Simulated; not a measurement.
**SiN+ (triplet): PBE, BLYP over a scan of the distance Si1–N2, cc-pVDZ**

How well do these functionals follow the top wave-function level for SiN+ (triplet) over a scan of the distance Si1–N2?

Program: an electronic-structure code, Gaussian basis. Level of theory: cc-pVDZ, all electrons in the functionals. These are calculated values, not measurements.

Plan: PBE, BLYP, at 1.417 Å; 1.636 Å; 1.785 Å; 2.006 Å; 2.177 Å; 2.506 Å; 2.851 Å; 3.251 Å; 3.979 Å; 4.918 Å; 6.183 Å.

1 further run of the same task is left out (for a known fault of the program). Runs told in other sessions of the task aren't counted.

## Step 1: The geometry

The geometry derives from a PBE0/def2-TZVP stationary point (not a proven minimum). One bond is set to the value named and the two fragments are kept rigid.

2 atoms, charge 1, spin multiplicity 3.

Atoms are counted from 1 here; the program's logs count them from 0.

Bond lengths: Si1–N2 1.785 Å.

Coordinates:

```xyz
2
NSi
Si    0.0000    0.0000    0.0000
N     0.0000    0.0000    1.7854
```

No dispersion term is added.

The geometry shown and the zero of energy belong to the point 1.785 Å. The yardstick, FCI, and other wave-function levels (R restricted, U unrestricted, valence and pair active spaces) come from earlier runs.

## Step 2: PBE, 1.417 Å

in.yaml

```yaml
crystal:
  periodic: [false, false, false]
  atoms:
    - {symbol: Si, position_ang: [0.000000, 0.000000, 0.000000]}
    - {symbol: N, position_ang: [0.000000, 0.000000, 1.417000]}
basis:
  gaussian: {orbitals: cc-pVDZ}
total_charge: 1
magnetization: {spin_polarized: true, initial_magnetization: 2}
hamiltonian: {xc: {name: PBE}}
output: {orbitals: {seedname: orbitals}}
```

Started as:

```
$ dft run in.yaml --threads 1 --pin off --events-out ev --progress --plain --max-ram 4096MiB --backend cpu
```

The program printed:

```text
Functional definition: PBE
  name "PBE"
  cite "Perdew, Burke & Ernzerhof, Phys. Rev. Lett. 77, 3865 (1996) doi:10.1103/PhysRevLett.77.3865"
  parent pbe
  parameter kappa = 0.804
  parameter beta = 0.06672455060314922
  exchange = pbe_x(kappa = kappa, mu = beta*pi^2/3)
  correlation = pbe_c(beta = beta)
321 factors; integrals over basis functions are off by at most 8.2e-4 eV
mean field evaluation 1: about -9323.7195 eV, gradient 6.4e1 eV
mean field evaluation 2: about -9211.5764 eV, gradient 1.1e2 eV
mean field evaluation 4: about -9342.6713 eV, gradient 2.4e1 eV
mean field evaluation 8: about -9346.2132 eV, gradient 2.4e-1 eV
mean field evaluation 16: about -9346.2096 eV, gradient 2.5e-5 eV
mean field evaluation 32: about -9346.2096 eV, gradient 7.4e-6 eV
mean field -9346.20958517 eV, -343.4668671665 hartree, gradient 2.5e-5 eV, S^2 2.004749; 5 other end points of the search recorded, 0 dependent functions left out
reference -9346.20960831 eV, -343.4668680170 hartree; 11, 9 occupied and 21, 23 virtual orbitals, 321 factors
Total energy: -9346.20960831 eV, -343.4668680170 hartree
```

Run time: 0.96 s. Hardware: 1 thread of AMD EPYC 7R13, shared host.

From the report: ⟨S²⟩ of the determinant 2.005 (pure triplet: 2.00).

## Step 3: PBE, 1.636 Å

in.yaml, as its differences from that of step 2:

```diff
@@ -4,3 +4,3 @@
     - {symbol: Si, position_ang: [0.000000, 0.000000, 0.000000]}
-    - {symbol: N, position_ang: [0.000000, 0.000000, 1.417000]}
+    - {symbol: N, position_ang: [0.000000, 0.000000, 1.636000]}
 basis:
```

Same command.

The program printed:

```text
Functional definition: PBE
  name "PBE"
  cite "Perdew, Burke & Ernzerhof, Phys. Rev. Lett. 77, 3865 (1996) doi:10.1103/PhysRevLett.77.3865"
  parent pbe
  parameter kappa = 0.804
  parameter beta = 0.06672455060314922
  exchange = pbe_x(kappa = kappa, mu = beta*pi^2/3)
  correlation = pbe_c(beta = beta)
321 factors; integrals over basis functions are off by at most 6.9e-4 eV
mean field evaluation 1: about -9323.6415 eV, gradient 6.4e1 eV
mean field evaluation 2: about -9198.5135 eV, gradient 1.1e2 eV
mean field evaluation 4: about -9341.4335 eV, gradient 3.2e1 eV
mean field evaluation 8: about -9348.1149 eV, gradient 6.2e-2 eV
mean field evaluation 16: about -9348.1136 eV, gradient 2.1e-5 eV
mean field evaluation 32: about -9347.7075 eV, gradient 6.4e-1 eV
mean field -9348.11362409 eV, -343.5368393061 hartree, gradient 2.1e-5 eV, S^2 2.011652; 6 other end points of the search recorded, 0 dependent functions left out
reference -9348.11364711 eV, -343.5368401522 hartree; 11, 9 occupied and 21, 23 virtual orbitals, 321 factors
Total energy: -9348.11364711 eV, -343.5368401522 hartree
```

Wall time 0.97 s (1 thread of AMD EPYC 7R13, shared host).

From the report: ⟨S²⟩ of the determinant 2.012 (pure triplet: 2.00).

## Step 4: PBE, 1.785 Å

in.yaml, as its differences from that of step 3:

```diff
@@ -4,3 +4,3 @@
     - {symbol: Si, position_ang: [0.000000, 0.000000, 0.000000]}
-    - {symbol: N, position_ang: [0.000000, 0.000000, 1.636000]}
+    - {symbol: N, position_ang: [0.000000, 0.000000, 1.785400]}
 basis:
```

Launched as before.

The program printed, shortened:

```text
Functional definition: PBE
  name "PBE"
  cite "Perdew, Burke & Ernzerhof, Phys. Rev. Lett. 77, 3865 (1996) doi:10.1103/PhysRevLett.77.3865"
  parent pbe
[...]
321 factors; integrals over basis functions are off by at most 6.2e-4 eV
[...]
mean field -9348.19620106 eV, -343.5398739541 hartree, gradient 4.3e-6 eV, S^2 2.008647; 9 other end points of the search recorded, 0 dependent functions left out
reference -9348.19622323 eV, -343.5398747688 hartree; 11, 9 occupied and 21, 23 virtual orbitals, 321 factors
Total energy: -9348.19622323 eV, -343.5398747688 hartree
```

Run time: 2.3 s. Hardware: 1 thread of AMD EPYC 7R13, shared host.

From the report: ⟨S²⟩ of the determinant 2.009 (pure triplet: 2.00).

## Step 5: PBE, 2.006 Å

in.yaml, as its differences from that of step 4:

```diff
@@ -4,3 +4,3 @@
     - {symbol: Si, position_ang: [0.000000, 0.000000, 0.000000]}
-    - {symbol: N, position_ang: [0.000000, 0.000000, 1.785400]}
+    - {symbol: N, position_ang: [0.000000, 0.000000, 2.006000]}
 basis:
```

Launched as before.

The program printed:

```text
Functional definition: PBE
  name "PBE"
  cite "Perdew, Burke & Ernzerhof, Phys. Rev. Lett. 77, 3865 (1996) doi:10.1103/PhysRevLett.77.3865"
  parent pbe
  parameter kappa = 0.804
  parameter beta = 0.06672455060314922
  exchange = pbe_x(kappa = kappa, mu = beta*pi^2/3)
  correlation = pbe_c(beta = beta)
321 factors; integrals over basis functions are off by at most 8.5e-4 eV
mean field evaluation 1: about -9317.0168 eV, gradient 6.7e1 eV
mean field evaluation 2: about -9150.2443 eV, gradient 1.0e2 eV
mean field evaluation 4: about -9343.8925 eV, gradient 2.2e1 eV
mean field evaluation 8: about -9348.0706 eV, gradient 3.1e-1 eV
mean field evaluation 16: about -9348.0715 eV, gradient 5.0e-5 eV
mean field evaluation 32: about -9347.5004 eV, gradient 1.2e-5 eV
mean field -9348.07151208 eV, -343.5352917187 hartree, gradient 1.0e-5 eV, S^2 2.006979; 5 other end points of the search recorded, 0 dependent functions left out
reference -9348.07153453 eV, -343.5352925435 hartree; 11, 9 occupied and 21, 23 virtual orbitals, 321 factors
Total energy: -9348.07153453 eV, -343.5352925435 hartree
```

Run time: 1.1 s. Hardware: 1 thread of AMD EPYC 7R13, shared host.

From the report: ⟨S²⟩ of the determinant 2.007 (pure triplet: 2.00).

From 1.785 Å: +0.125 eV.

## Step 6: PBE, 2.177 Å

in.yaml, as its differences from that of step 5:

```diff
@@ -4,3 +4,3 @@
     - {symbol: Si, position_ang: [0.000000, 0.000000, 0.000000]}
-    - {symbol: N, position_ang: [0.000000, 0.000000, 2.006000]}
+    - {symbol: N, position_ang: [0.000000, 0.000000, 2.177000]}
 basis:
```

The command is unchanged.

The program printed:

```text
Functional definition: PBE
  name "PBE"
  cite "Perdew, Burke & Ernzerhof, Phys. Rev. Lett. 77, 3865 (1996) doi:10.1103/PhysRevLett.77.3865"
  parent pbe
  parameter kappa = 0.804
  parameter beta = 0.06672455060314922
  exchange = pbe_x(kappa = kappa, mu = beta*pi^2/3)
  correlation = pbe_c(beta = beta)
321 factors; integrals over basis functions are off by at most 7.7e-4 eV
mean field evaluation 1: about -9313.4633 eV, gradient 6.8e1 eV
mean field evaluation 2: about -9120.7788 eV, gradient 1.1e2 eV
mean field evaluation 4: about -9338.6103 eV, gradient 3.3e1 eV
mean field evaluation 8: about -9347.6635 eV, gradient 3.0e-1 eV
mean field evaluation 16: about -9347.6630 eV, gradient 2.0e-4 eV
mean field evaluation 32: about -9346.2467 eV, gradient 1.0e1 eV
mean field -9347.66297630 eV, -343.5202783053 hartree, gradient 1.0e-5 eV, S^2 2.012888; 6 other end points of the search recorded, 0 dependent functions left out
reference -9347.66299878 eV, -343.5202791315 hartree; 11, 9 occupied and 21, 23 virtual orbitals, 321 factors
Total energy: -9347.66299878 eV, -343.5202791315 hartree
```

Wall time 1.1 s (1 thread of AMD EPYC 7R13, shared host).

From the report: ⟨S²⟩ of the determinant 2.013 (pure triplet: 2.00).

From 1.785 Å: +0.533 eV.

## Step 7: PBE, 2.506 Å

in.yaml, as its differences from that of step 6:

```diff
@@ -4,3 +4,3 @@
     - {symbol: Si, position_ang: [0.000000, 0.000000, 0.000000]}
-    - {symbol: N, position_ang: [0.000000, 0.000000, 2.177000]}
+    - {symbol: N, position_ang: [0.000000, 0.000000, 2.506000]}
 basis:
```

The command is unchanged.

The program printed, shortened:

```text
Functional definition: PBE
  name "PBE"
  cite "Perdew, Burke & Ernzerhof, Phys. Rev. Lett. 77, 3865 (1996) doi:10.1103/PhysRevLett.77.3865"
  parent pbe
[...]
321 factors; integrals over basis functions are off by at most 6.3e-4 eV
[...]
mean field -9346.73545900 eV, -343.4861926734 hartree, gradient 1.4e-5 eV, S^2 2.087217; 11 other end points of the search recorded, 0 dependent functions left out
reference -9346.73548184 eV, -343.4861935128 hartree; 11, 9 occupied and 21, 23 virtual orbitals, 321 factors
Total energy: -9346.73548184 eV, -343.4861935128 hartree
```

Run time: 1.9 s. Hardware: 1 thread of AMD EPYC 7R13, shared host.

From the report: ⟨S²⟩ of the determinant 2.087 (pure triplet: 2.00).

From 1.785 Å: +1.461 eV.

## Step 8: PBE, 2.851 Å

in.yaml, as its differences from that of step 7:

```diff
@@ -4,3 +4,3 @@
     - {symbol: Si, position_ang: [0.000000, 0.000000, 0.000000]}
-    - {symbol: N, position_ang: [0.000000, 0.000000, 2.506000]}
+    - {symbol: N, position_ang: [0.000000, 0.000000, 2.851000]}
 basis:
```

The command is unchanged.

The program printed, shortened:

```text
Functional definition: PBE
  name "PBE"
  cite "Perdew, Burke & Ernzerhof, Phys. Rev. Lett. 77, 3865 (1996) doi:10.1103/PhysRevLett.77.3865"
  parent pbe
[...]
321 factors; integrals over basis functions are off by at most 7.1e-4 eV
[...]
mean field -9346.03590406 eV, -343.4604845034 hartree, gradient 2.8e-6 eV, S^2 2.456631; 4 other end points of the search recorded, 0 dependent functions left out
reference -9346.03592724 eV, -343.4604853555 hartree; 11, 9 occupied and 21, 23 virtual orbitals, 321 factors
Total energy: -9346.03592724 eV, -343.4604853555 hartree
```

It took 2.8 s on 1 thread of AMD EPYC 7R13, shared host.

From the report: ⟨S²⟩ of the determinant 2.457 (pure triplet: 2.00).

From 1.785 Å: +2.160 eV.

## Step 9: PBE, 3.251 Å

in.yaml, as its differences from that of step 8:

```diff
@@ -4,3 +4,3 @@
     - {symbol: Si, position_ang: [0.000000, 0.000000, 0.000000]}
-    - {symbol: N, position_ang: [0.000000, 0.000000, 2.851000]}
+    - {symbol: N, position_ang: [0.000000, 0.000000, 3.251000]}
 basis:
```

Same command.

The program printed, shortened:

```text
Functional definition: PBE
  name "PBE"
  cite "Perdew, Burke & Ernzerhof, Phys. Rev. Lett. 77, 3865 (1996) doi:10.1103/PhysRevLett.77.3865"
  parent pbe
[...]
321 factors; integrals over basis functions are off by at most 7.4e-4 eV
[...]
mean field -9345.68790947 eV, -343.4476959381 hartree, gradient 5.8e-6 eV, S^2 2.871923; 12 other end points of the search recorded, 0 dependent functions left out
reference -9345.68793422 eV, -343.4476968478 hartree; 11, 9 occupied and 21, 23 virtual orbitals, 321 factors
Total energy: -9345.68793422 eV, -343.4476968478 hartree
```

It took 2.5 s on 1 thread of AMD EPYC 7R13, shared host.

From the report: ⟨S²⟩ of the determinant 2.872 (pure triplet: 2.00). The determinant of PBE (⟨S²⟩ 2.87) is far from a pure spin state, so its energy mixes those of several spin states; that is harmless only where they are near-degenerate.

From 1.785 Å: +2.508 eV.

## Step 10: PBE, 3.979 Å

in.yaml, as its differences from that of step 9:

```diff
@@ -4,3 +4,3 @@
     - {symbol: Si, position_ang: [0.000000, 0.000000, 0.000000]}
-    - {symbol: N, position_ang: [0.000000, 0.000000, 3.251000]}
+    - {symbol: N, position_ang: [0.000000, 0.000000, 3.979000]}
 basis:
```

The command is unchanged.

The program printed, shortened:

```text
Functional definition: PBE
  name "PBE"
  cite "Perdew, Burke & Ernzerhof, Phys. Rev. Lett. 77, 3865 (1996) doi:10.1103/PhysRevLett.77.3865"
  parent pbe
[...]
324 factors; integrals over basis functions are off by at most 9.5e-5 eV
[...]
mean field -9345.48402572 eV, -343.4402033487 hartree, gradient 7.4e-6 eV, S^2 3.004198; 7 other end points of the search recorded, 0 dependent functions left out
reference -9345.48405265 eV, -343.4402043382 hartree; 11, 9 occupied and 21, 23 virtual orbitals, 324 factors
Total energy: -9345.48405265 eV, -343.4402043382 hartree
```

Wall time 1.9 s (1 thread of AMD EPYC 7R13, shared host).

From the report: ⟨S²⟩ of the determinant 3.004 (pure triplet: 2.00). The determinant of PBE (⟨S²⟩ 3.00) is far from a pure spin state, so its energy mixes those of several spin states; that is harmless only where they are near-degenerate.

From 1.785 Å: +2.712 eV.

## Step 11: PBE, 4.918 Å

in.yaml, as its differences from that of step 10:

```diff
@@ -4,3 +4,3 @@
     - {symbol: Si, position_ang: [0.000000, 0.000000, 0.000000]}
-    - {symbol: N, position_ang: [0.000000, 0.000000, 3.979000]}
+    - {symbol: N, position_ang: [0.000000, 0.000000, 4.918000]}
 basis:
```

The command is unchanged.

The program printed, shortened:

```text
Functional definition: PBE
  name "PBE"
  cite "Perdew, Burke & Ernzerhof, Phys. Rev. Lett. 77, 3865 (1996) doi:10.1103/PhysRevLett.77.3865"
  parent pbe
[...]
321 factors; integrals over basis functions are off by at most 2.9e-4 eV
[...]
mean field -9345.40612878 eV, -343.4373406889 hartree, gradient 9.7e-7 eV, S^2 3.005305; 11 other end points of the search recorded, 0 dependent functions left out
reference -9345.40615687 eV, -343.4373417212 hartree; 11, 9 occupied and 21, 23 virtual orbitals, 321 factors
Total energy: -9345.40615687 eV, -343.4373417212 hartree
```

It took 4.5 s on 1 thread of AMD EPYC 7R13, shared host.

From the report: ⟨S²⟩ of the determinant 3.005 (pure triplet: 2.00). The determinant of PBE (⟨S²⟩ 3.01) is far from a pure spin state, so its energy mixes those of several spin states; that is harmless only where they are near-degenerate.

From 1.785 Å: +2.790 eV.

## Step 12: PBE, 6.183 Å

in.yaml, as its differences from that of step 11:

```diff
@@ -4,3 +4,3 @@
     - {symbol: Si, position_ang: [0.000000, 0.000000, 0.000000]}
-    - {symbol: N, position_ang: [0.000000, 0.000000, 4.918000]}
+    - {symbol: N, position_ang: [0.000000, 0.000000, 6.183000]}
 basis:
```

Same command.

The program printed, shortened:

```text
Functional definition: PBE
  name "PBE"
  cite "Perdew, Burke & Ernzerhof, Phys. Rev. Lett. 77, 3865 (1996) doi:10.1103/PhysRevLett.77.3865"
  parent pbe
[...]
321 factors; integrals over basis functions are off by at most 9.6e-5 eV
[...]
mean field -9345.41092381 eV, -343.4375169029 hartree, gradient 2.0e-6 eV, S^2 3.005466; 12 other end points of the search recorded, 0 dependent functions left out
reference -9345.41095434 eV, -343.4375180248 hartree; 11, 9 occupied and 21, 23 virtual orbitals, 321 factors
Total energy: -9345.41095434 eV, -343.4375180248 hartree
```

Run time: 5 s. Hardware: 1 thread of AMD EPYC 7R13, shared host.

From the report: ⟨S²⟩ of the determinant 3.005 (pure triplet: 2.00). The determinant of PBE (⟨S²⟩ 3.01) is far from a pure spin state, so its energy mixes those of several spin states; that is harmless only where they are near-degenerate.

From 1.785 Å: +2.785 eV.

## Step 13: BLYP, 1.417 Å

in.yaml

```yaml
crystal:
  periodic: [false, false, false]
  atoms:
    - {symbol: Si, position_ang: [0.000000, 0.000000, 0.000000]}
    - {symbol: N, position_ang: [0.000000, 0.000000, 1.417000]}
basis:
  gaussian: {orbitals: cc-pVDZ}
total_charge: 1
magnetization: {spin_polarized: true, initial_magnetization: 2}
hamiltonian: {xc: {name: BLYP}}
```

Same command.

The program printed:

```text
Functional definition: BLYP
  name "BLYP"
  cite "Becke, Phys. Rev. A 38, 3098 (1988) doi:10.1103/PhysRevA.38.3098"
  cite "Lee, Yang & Parr, Phys. Rev. B 37, 785 (1988) doi:10.1103/PhysRevB.37.785"
  parameter beta = 0.0042
  parameter a = 0.04918
  parameter b = 0.132
  parameter c = 0.2533
  parameter d = 0.349
  exchange = b88_x(beta = beta)
  correlation = lyp_c(a = a, b = b, c = c, d = d)
321 factors; integrals over basis functions are off by at most 8.2e-4 eV
mean field evaluation 1: about -9328.4274 eV, gradient 6.5e1 eV
mean field evaluation 2: about -9213.3213 eV, gradient 1.1e2 eV
mean field evaluation 4: about -9346.3064 eV, gradient 3.0e1 eV
mean field evaluation 8: about -9352.0371 eV, gradient 4.2e-2 eV
mean field evaluation 16: about -9352.0333 eV, gradient 3.0e-5 eV
mean field evaluation 32: about -9352.0333 eV, gradient 2.6e-5 eV
mean field -9352.03326517 eV, -343.6808834593 hartree, gradient 3.0e-5 eV, S^2 2.004932; 4 other end points of the search recorded, 0 dependent functions left out
reference -9352.03347250 eV, -343.6808910783 hartree; 11, 9 occupied and 21, 23 virtual orbitals, 321 factors
Total energy: -9352.03347250 eV, -343.6808910783 hartree
```

It took 0.93 s on 1 thread of AMD EPYC 7R13, shared host.

From the report: ⟨S²⟩ of the determinant 2.005 (pure triplet: 2.00).

## Step 14: BLYP, 1.636 Å

in.yaml, as its differences from that of step 13:

```diff
@@ -4,3 +4,3 @@
     - {symbol: Si, position_ang: [0.000000, 0.000000, 0.000000]}
-    - {symbol: N, position_ang: [0.000000, 0.000000, 1.417000]}
+    - {symbol: N, position_ang: [0.000000, 0.000000, 1.636000]}
 basis:
```

The command is unchanged.

The program printed:

```text
Functional definition: BLYP
  name "BLYP"
  cite "Becke, Phys. Rev. A 38, 3098 (1988) doi:10.1103/PhysRevA.38.3098"
  cite "Lee, Yang & Parr, Phys. Rev. B 37, 785 (1988) doi:10.1103/PhysRevB.37.785"
  parameter beta = 0.0042
  parameter a = 0.04918
  parameter b = 0.132
  parameter c = 0.2533
  parameter d = 0.349
  exchange = b88_x(beta = beta)
  correlation = lyp_c(a = a, b = b, c = c, d = d)
321 factors; integrals over basis functions are off by at most 6.9e-4 eV
mean field evaluation 1: about -9328.2842 eV, gradient 6.6e1 eV
mean field evaluation 2: about -9200.2360 eV, gradient 1.1e2 eV
mean field evaluation 4: about -9345.8280 eV, gradient 3.6e1 eV
mean field evaluation 8: about -9353.9535 eV, gradient 6.6e-2 eV
mean field evaluation 16: about -9353.9530 eV, gradient 1.3e-5 eV
mean field evaluation 32: about -9353.5167 eV, gradient 3.2e-6 eV
mean field -9353.95300441 eV, -343.7514325750 hartree, gradient 1.3e-5 eV, S^2 2.011500; 8 other end points of the search recorded, 0 dependent functions left out
reference -9353.95321095 eV, -343.7514401651 hartree; 11, 9 occupied and 21, 23 virtual orbitals, 321 factors
Total energy: -9353.95321095 eV, -343.7514401651 hartree
```

Wall time 0.94 s (1 thread of AMD EPYC 7R13, shared host).

From the report: ⟨S²⟩ of the determinant 2.011 (pure triplet: 2.00).

## Step 15: BLYP, 1.785 Å

in.yaml, as its differences from that of step 14:

```diff
@@ -4,3 +4,3 @@
     - {symbol: Si, position_ang: [0.000000, 0.000000, 0.000000]}
-    - {symbol: N, position_ang: [0.000000, 0.000000, 1.636000]}
+    - {symbol: N, position_ang: [0.000000, 0.000000, 1.785400]}
 basis:
```

The command is unchanged.

The program printed, shortened:

```text
Functional definition: BLYP
  name "BLYP"
  cite "Becke, Phys. Rev. A 38, 3098 (1988) doi:10.1103/PhysRevA.38.3098"
  cite "Lee, Yang & Parr, Phys. Rev. B 37, 785 (1988) doi:10.1103/PhysRevB.37.785"
[...]
321 factors; integrals over basis functions are off by at most 6.2e-4 eV
[...]
mean field -9354.06016569 eV, -343.7553706793 hartree, gradient 2.0e-6 eV, S^2 2.009886; 9 other end points of the search recorded, 0 dependent functions left out
reference -9354.06036505 eV, -343.7553780056 hartree; 11, 9 occupied and 21, 23 virtual orbitals, 321 factors
Total energy: -9354.06036505 eV, -343.7553780056 hartree
```

It took 2 s on 1 thread of AMD EPYC 7R13, shared host.

From the report: ⟨S²⟩ of the determinant 2.010 (pure triplet: 2.00).

## Step 16: BLYP, 2.006 Å

in.yaml, as its differences from that of step 15:

```diff
@@ -4,3 +4,3 @@
     - {symbol: Si, position_ang: [0.000000, 0.000000, 0.000000]}
-    - {symbol: N, position_ang: [0.000000, 0.000000, 1.785400]}
+    - {symbol: N, position_ang: [0.000000, 0.000000, 2.006000]}
 basis:
```

Same command.

The program printed:

```text
Functional definition: BLYP
  name "BLYP"
  cite "Becke, Phys. Rev. A 38, 3098 (1988) doi:10.1103/PhysRevA.38.3098"
  cite "Lee, Yang & Parr, Phys. Rev. B 37, 785 (1988) doi:10.1103/PhysRevB.37.785"
  parameter beta = 0.0042
  parameter a = 0.04918
  parameter b = 0.132
  parameter c = 0.2533
  parameter d = 0.349
  exchange = b88_x(beta = beta)
  correlation = lyp_c(a = a, b = b, c = c, d = d)
321 factors; integrals over basis functions are off by at most 8.5e-4 eV
mean field evaluation 1: about -9321.6723 eV, gradient 6.9e1 eV
mean field evaluation 2: about -9151.4396 eV, gradient 1.1e2 eV
mean field evaluation 4: about -9347.2972 eV, gradient 2.9e1 eV
mean field evaluation 8: about -9353.9584 eV, gradient 1.5e-1 eV
mean field evaluation 16: about -9353.9588 eV, gradient 3.5e-5 eV
mean field evaluation 32: about -9353.4025 eV, gradient 6.2e-6 eV
mean field -9353.95876656 eV, -343.7516443301 hartree, gradient 7.0e-6 eV, S^2 2.006409; 5 other end points of the search recorded, 0 dependent functions left out
reference -9353.95896631 eV, -343.7516516706 hartree; 11, 9 occupied and 21, 23 virtual orbitals, 321 factors
Total energy: -9353.95896631 eV, -343.7516516706 hartree
```

Wall time 1.1 s (1 thread of AMD EPYC 7R13, shared host).

From the report: ⟨S²⟩ of the determinant 2.006 (pure triplet: 2.00).

From 1.785 Å: +0.101 eV.

(Part 1 of 2 ends here.)
